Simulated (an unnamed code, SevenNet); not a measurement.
**How well does each level of theory give the formation enthalpy of rock-salt LiBr?**

Reference value: -1.819 ± 0.005 eV/atom (measured, 298 K, copied from a table, unchecked, not corrected to a static lattice; as tabulated in Wang et al. (2021), doi:10.1038/s41598-021-94550-5).

```csv
level (code),value (eV/atom),difference (eV/atom)
SevenNet-l3i5 (SevenNet),-1.555,+0.264
LDA (unnamed code),-1.597,+0.222
PBE (unnamed code),-1.546,+0.273
rVV10 (unnamed code),-1.597,+0.222
HSE06 (unnamed code),-1.674,+0.145
```

Leaving aside SevenNet-l3i5, a machine-learned potential trained on uncorrected PBE and PBE+U energies: Closest of these to the reference: HSE06 (+0.145 eV/atom). PBE (+0.273 eV/atom) misses by most. Every level misses the reference by more than 0.1 eV/atom. All 4 levels lie above the reference.

The measured value isn't corrected to a static lattice, so vibrations enter the comparison.  SevenNet-l3i5, LDA, PBE, rVV10, HSE06: an element's reference phase differs from the standard state of thermochemical tables. HSE06: hybrids on metals are sensitive to the k mesh and can open a false gap. Each level takes LiBr at its own relaxed cell. The unnamed code's density-functional and Hartree–Fock values are scalar-relativistic unless marked +SOC, with PAW data made under PBE.

Machine-learned potentials (SevenNet-l3i5) are trained on DFT data, which may include these solids.

Differences are worked out from the printed values.

The unnamed code is an electronic-structure program.
